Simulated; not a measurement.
Q: La2O3 (La2O3 or Ni2Al3 type, P-3m1) is relaxed with plane-wave PAW LDA. What lattice parameters of the conventional cell result?

A: a = 3.883 Å, c = 5.951 Å.

Q: Give the free coordinates with the occupied sites.

A: In one choice of origin and axes:

```csv
atom,site,symmetry,x,y,z
La,2d,3m.,0.3333,0.6667,0.2440
O,2d,3m.,0.6667,0.3333,0.3534
O,1a,-3m.,0.0000,0.0000,0.0000
```

Q: Is it a metal or does it have a gap at this level?

A: A gap of 3.73 eV, indirect.

Measured, for comparison: gap (eV) 5.50 [optical gap; temperature not stated; phase assumed; as given in arXiv:1208.0503] against 3.73 (no spin–orbit coupling); a (Å) 3.934 [room temperature; 300 K; as given in Juan A. Santana, Jaron T. Krogel, Paul R. C. Kent et al., The Journal of Chemical Physics (2016), arXiv:1608.06321] against 3.883; c (Å) 6.130 [temperature not stated; as given in arXiv:1107.4261] against 5.951. The calculation is for a static lattice.

Symmetry was held in the LDA relaxation; phonons on a q-mesh show no instability. Spin–orbit coupling is left out wherever it is not named.

Potentials: the earlier of the program's two PAW sets. The files were generated under PBE; for other functionals the program regenerates the frozen cores, and for LDA and PBEsol the local potential too.
